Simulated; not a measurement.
# C6H6S: one molecule under many settings, part 2 of 2

Gaussian basis; the settings change from run to run. Earlier steps stand in the parts before.

## Step 7: HSE06/def2-TZVP

This run has density fitting with cc-pVTZ-jkfit, D3(BJ) dispersion, the search for lower states set to off.

File in.yaml:

```yaml
crystal:
  periodic: [false, false, false]
  atoms:
    - {symbol: S, position_ang: [-0.068250, -2.195037, 1.812519]}
    - {symbol: C, position_ang: [-0.001125, -0.836491, 0.698036]}
    - {symbol: C, position_ang: [1.218092, -0.179311, 0.551059]}
    - {symbol: C, position_ang: [1.326843, 0.897164, -0.312873]}
    - {symbol: C, position_ang: [0.227952, 1.331807, -1.039187]}
    - {symbol: C, position_ang: [-0.985201, 0.676654, -0.892063]}
    - {symbol: C, position_ang: [-1.104399, -0.401217, -0.029926]}
    - {symbol: H, position_ang: [-1.362253, -2.490837, 1.622140]}
    - {symbol: H, position_ang: [2.082421, -0.512663, 1.114667]}
    - {symbol: H, position_ang: [2.281701, 1.399577, -0.417744]}
    - {symbol: H, position_ang: [0.316423, 2.174221, -1.714467]}
    - {symbol: H, position_ang: [-1.852666, 1.005238, -1.453249]}
    - {symbol: H, position_ang: [-2.059139, -0.903905, 0.075688]}
basis:
  gaussian: {orbitals: def2-TZVP, fitting: {mean_field: cc-pVTZ-jkfit}}
hamiltonian: {xc: {name: HSE06}, dispersion: d3bj}
scf: {lower_state_search: off}
output: {forces: true}
```

Command:

```bash
> dft run in.yaml --threads 2 --pin off --events-out ev --progress --plain --max-ram 22528MiB --backend cpu
```

What it wrote, cut to the lines that bear on the results:

```text
Functional definition: HSE06
  name "HSE06"
  cite "Heyd, Scuseria & Ernzerhof, J. Chem. Phys. 118, 8207 (2003) doi:10.1063/1.1564060"
  cite "Krukau, Vydrov, Izmaylov & Scuseria, J. Chem. Phys. 125, 224106 (2006) doi:10.1063/1.2404663"
  cite "Heyd & Scuseria, J. Chem. Phys. 120, 7274 (2004) doi:10.1063/1.1668634"
  cite "Ernzerhof & Perdew, J. Chem. Phys. 109, 3313 (1998) doi:10.1063/1.476928"
  cite "Perdew, Burke & Ernzerhof, Phys. Rev. Lett. 77, 3865 (1996) doi:10.1103/PhysRevLett.77.3865"
  parent pbe
[...]
  # The whole range is PBE's own exchange, as in plane waves. The composition of these papers is wPBEh.
[...]
775 factors; integrals over basis functions are off by at most 3.3e-1 eV
775 factors; integrals over basis functions are off by at most 1.8e-7 eV
[...]
Atom 5 at    -0.985201     0.676654    -0.892063 Å, force    -0.016698     0.004812    -0.008903 eV/Å
Atom 6 at    -1.104399    -0.401217    -0.029926 Å, force    -0.024479    -0.002627    -0.006323 eV/Å
Atom 7 at    -1.362253    -2.490837     1.622140 Å, force    -0.004587    -0.001798     0.000498 eV/Å
Atom 8 at     2.082421    -0.512663     1.114667 Å, force     0.003696    -0.000938     0.002012 eV/Å
Atom 9 at     2.281701     1.399577    -0.417744 Å, force     0.003301     0.001510    -0.000099 eV/Å
Atom 10 at     0.316423     2.174221    -1.714467 Å, force     0.000234     0.002729    -0.002043 eV/Å
Atom 11 at    -1.852666     1.005238    -1.453249 Å, force    -0.002896     0.000758    -0.001630 eV/Å
Atom 12 at    -2.059139    -0.903905     0.075688 Å, force    -0.003680    -0.001105    -0.000550 eV/Å
Dipole moment:    -0.147315     0.103507    -0.136525 e Å
Checks for a lower state left out: stability, starts, cluster_reference, orbital_swaps, neighbouring_geometries, increment
```

Wall time 7.5 s (2 threads of AMD EPYC 7R13, shared host); peak memory 0.76 GiB.

Largest force 0.025 eV/Å, dipole 1.09 D.

## Step 8: PBE-QIDH/x2c-TZVPPall

This run has high accuracy, the search for lower states set to light.

in.yaml, as its differences from that of step 7:

```diff
@@ -17,5 +17,6 @@
 basis:
-  gaussian: {orbitals: def2-TZVP, fitting: {mean_field: cc-pVTZ-jkfit}}
-hamiltonian: {xc: {name: HSE06}, dispersion: d3bj}
-scf: {lower_state_search: off}
+  gaussian: {orbitals: x2c-TZVPPall}
+hamiltonian: {xc: {name: PBE-QIDH}}
+accuracy: high
+scf: {lower_state_search: light}
 output: {forces: true}
```

Command:

```bash
> dft run in.yaml --threads 2 --pin off --events-out ev --progress --plain --max-ram 22528MiB --backend cuda --devices 0, --max-vram 18GiB
```

What it wrote, cut to the lines that bear on the results:

```text
Functional definition: PBE-QIDH
  name "PBE-QIDH"
  cite "Brémond, Sancho-García, Pérez-Jiménez & Adamo, J. Chem. Phys. 141, 031101 (2014) doi:10.1063/1.4890314"
  cite "Perdew, Burke & Ernzerhof, Phys. Rev. Lett. 77, 3865 (1996) doi:10.1103/PhysRevLett.77.3865"
[...]
5525 factors; integrals over basis functions are off by at most 4.6e-8 eV
[...]
mean field -17163.33322734 eV, -630.7408623796 hartree, gradient 8.3e-8 eV, S^2 0.000000; 0 other end points of the search recorded, 0 dependent functions left out
11 core orbitals not correlated: weight in the atoms' cores, before any rotation towards them, 1.000 or more for the frozen orbitals, at most 0.000 for the correlated occupied ones
reference -17163.33322856 eV, -630.7408624244 hartree; 18, 18 occupied and 283, 283 virtual orbitals, 5525 factors
second order -34.58032488 eV of doubles, -0.00000000 eV of singles
[...]
Atom 3 at     1.326843     0.897164    -0.312873 Å, force     0.060715     0.044499    -0.017069 eV/Å
Atom 4 at     0.227952     1.331807    -1.039187 Å, force     0.002575     0.038561    -0.031966 eV/Å
Atom 5 at    -0.985201     0.676654    -0.892063 Å, force    -0.048398     0.039196    -0.048232 eV/Å
Atom 6 at    -1.104399    -0.401217    -0.029926 Å, force    -0.024763    -0.048524     0.032327 eV/Å
Atom 7 at    -1.362253    -2.490837     1.622140 Å, force     0.239491     0.066688     0.025562 eV/Å
Atom 8 at     2.082421    -0.512663     1.114667 Å, force    -0.143387     0.052056    -0.090756 eV/Å
Atom 9 at     2.281701     1.399577    -0.417744 Å, force    -0.165016    -0.085265     0.016907 eV/Å
Atom 10 at     0.316423     2.174221    -1.714467 Å, force    -0.015499    -0.145767     0.116956 eV/Å
Atom 11 at    -1.852666     1.005238    -1.453249 Å, force     0.150256    -0.055463     0.095971 eV/Å
Atom 12 at    -2.059139    -0.903905     0.075688 Å, force     0.160303     0.078962    -0.013485 eV/Å
Dipole moment:    -0.144080     0.107490    -0.138768 e Å
```

Wall time 13 s (1 × H100 (card shared with other runs) with 2 threads of AMD EPYC 7R13, shared host); peak host memory 3.5 GiB.

Largest force 0.250 eV/Å, dipole 1.09 D.

## Step 9: wB97/def2-SVPD

This run has relativity set to scalar.

in.yaml, as its differences from that of step 8:

```diff
@@ -17,6 +17,4 @@
 basis:
-  gaussian: {orbitals: x2c-TZVPPall}
-hamiltonian: {xc: {name: PBE-QIDH}}
-accuracy: high
-scf: {lower_state_search: light}
+  gaussian: {orbitals: def2-SVPD}
+hamiltonian: {xc: {name: wB97}, pseudopotentials: {relativity: scalar}}
 output: {forces: true}
```

Command:

```bash
> dft run in.yaml --threads 2 --pin off --events-out ev --progress --plain --max-ram 22528MiB --backend cpu
```

What it wrote, cut to the lines that bear on the results:

```text
Functional definition: wB97
  name "wB97"
  cite "Chai & Head-Gordon, J. Chem. Phys. 128, 084106 (2008) doi:10.1063/1.2834918"
  cite "Becke, J. Chem. Phys. 107, 8554 (1997) doi:10.1063/1.475007"
[...]
  # The coefficients of nought are those of the uniform gas.
[...]
      + integral(e_c_pw_opposite_spin*poly(b97_u_opposite, 1, cos1, cos2, cos3, cos4))
1668 factors; their error is unknown
770 factors; integrals over basis functions are off by at most 3.7e-5 eV
[...]
mean field -17174.54388117 eV, -631.1528463089 hartree, gradient 6.6e-5 eV, S^2 0.000000; 0 other end points of the search recorded, 0 dependent functions left out
[...]
reference -17174.54386595 eV, -631.1528457497 hartree; 29, 29 occupied and 166, 166 virtual orbitals, 1668 factors
Total energy: -17174.54386595 eV, -631.1528457497 hartree
Relativity: scalar
[...]
Atom 3 at     1.326843     0.897164    -0.312873 Å, force     0.106553     0.087715    -0.037825 eV/Å
Atom 4 at     0.227952     1.331807    -1.039187 Å, force     0.001015     0.067675    -0.057202 eV/Å
Atom 5 at    -0.985201     0.676654    -0.892063 Å, force    -0.096939     0.066040    -0.086291 eV/Å
Atom 6 at    -1.104399    -0.401217    -0.029926 Å, force    -0.026424    -0.096056     0.070869 eV/Å
Atom 7 at    -1.362253    -2.490837     1.622140 Å, force    -0.029379    -0.046183     0.029144 eV/Å
Atom 8 at     2.082421    -0.512663     1.114667 Å, force     0.299143    -0.119031     0.198385 eV/Å
Atom 9 at     2.281701     1.399577    -0.417744 Å, force     0.326003     0.173822    -0.037657 eV/Å
Atom 10 at     0.316423     2.174221    -1.714467 Å, force     0.034055     0.292623    -0.233248 eV/Å
Atom 11 at    -1.852666     1.005238    -1.453249 Å, force    -0.293035     0.114107    -0.192107 eV/Å
Atom 12 at    -2.059139    -0.903905     0.075688 Å, force    -0.335772    -0.170441     0.031338 eV/Å
Dipole moment:    -0.148956     0.134283    -0.162863 e Å
```

Run time: 14 s. Hardware: 2 threads of AMD EPYC 7R13, shared host; peak memory 0.59 GiB.

Largest force 0.378 eV/Å, dipole 1.24 D.

## Step 10: wB97X-V/cc-pVTZ-DK

This run has relativity set to none, high accuracy.

in.yaml, as its differences from that of step 9:

```diff
@@ -17,4 +17,4 @@
 basis:
-  gaussian: {orbitals: def2-SVPD}
-hamiltonian: {xc: {name: wB97}, pseudopotentials: {relativity: scalar}}
-output: {forces: true}
+  gaussian: {orbitals: cc-pVTZ-DK}
+hamiltonian: {xc: {name: wB97X-V}, pseudopotentials: {relativity: none}}
+accuracy: high
```

Command:

```bash
> dft run in.yaml --threads 2 --pin off --events-out ev --progress --plain --max-ram 22528MiB --backend cuda --devices 0, --max-vram 18GiB
```

What it wrote, cut to the lines that bear on the results:

```text
Functional definition: wB97X-V
  name "wB97X-V"
  cite "Mardirossian & Head-Gordon, Phys. Chem. Chem. Phys. 16, 9904 (2014) doi:10.1039/C3CP54374A"
  cite "Becke, J. Chem. Phys. 107, 8554 (1997) doi:10.1063/1.475007"
  cite "Vydrov & Van Voorhis, J. Chem. Phys. 133, 244103 (2010) doi:10.1063/1.3521275"
[...]
      + integral(e_c_pw_opposite_spin*poly(b97_u_opposite, cos0, cos1)) + vv10(b, c)
5352 factors; integrals over basis functions are off by at most 1.4e-8 eV
572 factors; integrals over basis functions are off by at most 1.6e-9 eV
[...]
mean field -17146.60566167 eV, -630.1261356797 hartree, gradient 9.2e-8 eV, S^2 0.000000; 0 other end points of the search recorded, 0 dependent functions left out
reference -17146.60566148 eV, -630.1261356725 hartree; 29, 29 occupied and 269, 269 virtual orbitals, 5352 factors
WARN: the results are in doubt because the basis set is contracted for relativity, which is off
Total energy: -17146.60566148 eV, -630.1261356725 hartree
In doubt: the basis set is contracted for relativity, which is off
```

It took 15 s on 1 × H100 (card shared with other runs) with 2 threads of AMD EPYC 7R13, shared host; peak host memory 1.4 GiB.

## Step 11: All runs side by side

```tsv
level	charge	multiplicity	geometry	functions	energy (eV)	time
wPBEh/cc-pVTZ	0	1	scaled	298	-17130.557	3.8 s
PBEsol/def2-TZVPP	0	3	relaxed	312	-17096.597	12 s
B2GP-PLYP/x2c-TZVPPall	0	1	relaxed	312	-17178.141	3.2 s
LC-wPBE/STO-3G	0	1	shaken	45	-16944.382	1.3 s
B2GP-PLYP/pcseg-2	0	3	relaxed, point charge	298	-17141.704	33 s
HSE06/def2-TZVP	0	1	relaxed	259	-17145.967	7.5 s
PBE-QIDH/x2c-TZVPPall	0	1	relaxed	312	-17174.860	13 s
wB97/def2-SVPD	0	1	relaxed	195	-17174.544	14 s
wB97X-V/cc-pVTZ-DK	0	1	relaxed	298	-17146.606	15 s
```

## Step 12: Results

The summary covers parts 1 to 2.

| quantity | value |
| --- | --- |
| runs | 9 |
| quickest | LC-wPBE/STO-3G, 1.3 s |
| slowest | B2GP-PLYP/pcseg-2, 33 s |
| spread of total energies, same state and geometry | 32.2 eV |
| dipole, same state and geometry | 1.09 to 1.24 D |

What this shows: B2GP-PLYP/pcseg-2 took 25 times as long as LC-wPBE/STO-3G. The jobs differ in tasks and options as well as level. The totals spread over 32 eV; they can't be compared across methods or bases. Some of these runs are scalar-relativistic and others not, which shifts the totals of all-electron atoms past neon by eV; core potentials, where a basis has them, take the core out of the total altogether. At the PBE0-D4/def2-TZVP geometry and in the same state, runs without warnings or point charges leave forces up to 0.38 eV/Å (wB97/def2-SVPD). At that geometry and state the dipole changes by 14 % between the lowest and highest value.
